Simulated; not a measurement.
**SiPNH (quartet): trial inputs and their diagnosis**

2 inputs are run for SiPNH (quartet) as typed; the log has to tell whether the result can be used and what must change.

Method: the settings change from run to run; program: unnamed code, Gaussian basis.

27 further runs of the same task are left out: 2 for a known fault of the program, 11 that didn't finish, 14 set aside as unsound or not needed. Runs told in other sessions of the task aren't counted.

**1. The geometry**

The geometry is a PBE0/def2-TZVP stationary point (not a proven minimum) of the parent state, kept for this charge and spin.

4 atoms, charge 0, spin multiplicity 4.

Atoms are counted from 1 here; the program's logs count them from 0.

Bond lengths: P1–N2 1.637 Å, P1–H4 1.435 Å, N2–Si3 1.581 Å. Angles: N2–P1–H4 98.3°, P1–N2–Si3 172.7°.

**2. Try 1**

The input, in.yaml:

```yaml
crystal:
  periodic: [false, false, false]
  atoms:
    - {symbol: P, position_ang: [0.000000, -0.087651, 1.520772]}
    - {symbol: N, position_ang: [0.000000, 0.068024, -0.109044]}
    - {symbol: Si, position_ang: [0.000000, 0.015891, -1.689645]}
    - {symbol: H, position_ang: [0.000000, 1.305416, 1.863064]}
basis:
  gaussian: {orbitals: def2-mTZVP}
correlation: {method: sc_nevpt2, electrons: outside_noble_gas, active_space: {window: {electrons: 5, orbitals: 5}}}
magnetization: {spin_polarized: true, initial_magnetization: 3}
```

Launch:

```
dft run in.yaml --threads 1 --pin off --events-out ev --progress --plain --max-ram 2393MiB
```

Log:

```text
Error: invalid value for `correlation.active_space`: it starts from restricted Hartree–Fock orbitals; set hamiltonian.xc: hf without magnetization.spin_polarized
```

Wall time 0.03 s (1 thread of Arm Neoverse V1, shared host).

Diagnosis: The run was refused. An active space is asked on unrestricted orbitals. Cure: drop spin_polarized: true.

**3. Try 2**

The input, in.yaml:

```yaml
crystal:
  periodic: [false, false, false]
  atoms:
    - {symbol: P, position_ang: [0.000000, -0.087651, 1.520772]}
    - {symbol: N, position_ang: [0.000000, 0.068024, -0.109044]}
    - {symbol: Si, position_ang: [0.000000, 0.015891, -1.689645]}
    - {symbol: H, position_ang: [0.000000, 1.305416, 1.863064]}
basis:
  gaussian: {orbitals: def2-SVP, fitting: {mean_field: def2-universal-jkfit}}
magnetization: {spin_polarized: false, initial_magnetization: 3}
correlation: {method: fic_mrcisd_q, electrons: outside_noble_gas, active_space: {window: {electrons: 5, orbitals: 5}, states: [{multiplicity: 4, weights: [1, 1, 1, 1, 1, 1, 1, 1, 1, 1, 1, 1, 1, 1, 1, 1, 1, 1, 1, 1, 1, 1, 1, 1, 1, 1, 1, 1, 1, 1]}]}}
scf: {omitted_lower_state_checks: [cluster_reference]}
```

The command is unchanged.

Log:

```text
Functional definition: HF
  name "HF"
  cite "Fock, Z. Phys. 61, 126 (1930) doi:10.1007/BF01340294"
  parent pbe
  exchange = exact_x
  correlation = 0
these checks for a lower state are left out or cut short: cluster_reference
351 factors; integrals over basis functions are off by at most 4.0e-1 eV
mean field evaluation 1: about -18617.5120 eV, gradient 2.9e1 eV
mean field evaluation 2: about -18616.0606 eV, gradient 3.7e1 eV
mean field evaluation 4: about -18620.7356 eV, gradient 2.6e0 eV
mean field evaluation 8: about -18621.0855 eV, gradient 8.2e-1 eV
mean field evaluation 16: about -18620.1514 eV, gradient 5.8e-2 eV
mean field evaluation 32: about -18619.8880 eV, gradient 5.3e-2 eV
mean field evaluation 64: about -18620.9961 eV, gradient 1.5e0 eV
mean field evaluation 96: about -18620.9365 eV, gradient 2.3e0 eV
mean field -18621.11830908 eV, -684.3134760115 hartree, gradient 2.2e-6 eV, S^2 3.750000; 20 other end points of the search recorded, 0 dependent functions left out
reference -18621.11830908 eV, -684.3134760115 hartree; 20, 17 occupied and 35, 38 virtual orbitals, 351 factors
Error: 30 states are sought, and the space of determinants holds 24 states of this symmetry and spin
```

Wall time 4.4 s (1 thread of Arm Neoverse V1, shared host).

**Diagnosis.** The run stopped with an error. The list of states asked for (weights, spin or count) can't be met. To mend it, mend what the message names.

**4. How the runs ended**

```csv
try,level,ended,cause,time
1,"NEVPT2(5,5)/def2-mTZVP",refused,an active space is asked on unrestricted orbitals,0.03 s
2,"MRCISD+Q(5,5)/def2-SVP",stopped by an error,"the list of states asked for (weights, spin or count) can't be met",4.4 s
```

1 refused, 1 stopped by an error.
